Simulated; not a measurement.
We consider chalcopyrite AgGaSe₂, described by RPBE (PAW).

Numerical settings: plane-wave cutoff 520 eV, 8×8×8 k mesh, Fermi–Dirac smearing 0.01 eV, no spin polarisation, scalar-relativistic PAW data made under PBE.

The cell is scaled about its equilibrium volume:

Shape and atoms are relaxed at each volume.

```json
[
 {"V (Å³/atom)": "25.790", "P (GPa)": "1.94", "direct gap at Γ (eV)": "0.364", "c (Å)": "11.198", "a (Å)": "6.071"},
 {"V (Å³/atom)": "26.328", "P (GPa)": "0.91", "direct gap at Γ (eV)": "0.319", "c (Å)": "11.291", "a (Å)": "6.108"},
 {"V (Å³/atom)": "26.865", "P (GPa)": "0.01", "direct gap at Γ (eV)": "0.280", "c (Å)": "11.380", "a (Å)": "6.146"},
 {"V (Å³/atom)": "27.402", "P (GPa)": "-0.79", "direct gap at Γ (eV)": "0.243", "c (Å)": "11.468", "a (Å)": "6.183"},
 {"V (Å³/atom)": "27.939", "P (GPa)": "-1.51", "direct gap at Γ (eV)": "0.209", "c (Å)": "11.551", "a (Å)": "6.221"}
]
```

A straight line through the gaps at Γ against ln V gives a volume deformation potential dE_g(Γ)/d ln V of -1.9 eV: the gap at Γ widens under compression.

Measured, for comparison: band gap 1.83 eV (temperature not stated, not corrected to a static lattice, direct or pseudo-direct at Γ; as tabulated in Ghosh et al. (2024), arXiv:2401.16805).

Note: the cell is over a tenth larger than the published one (another phase or state, or a fault of the published cell, is possible).

Spin–orbit coupling is not included; it can close a gap this small.

The program is a code for electronic structure.
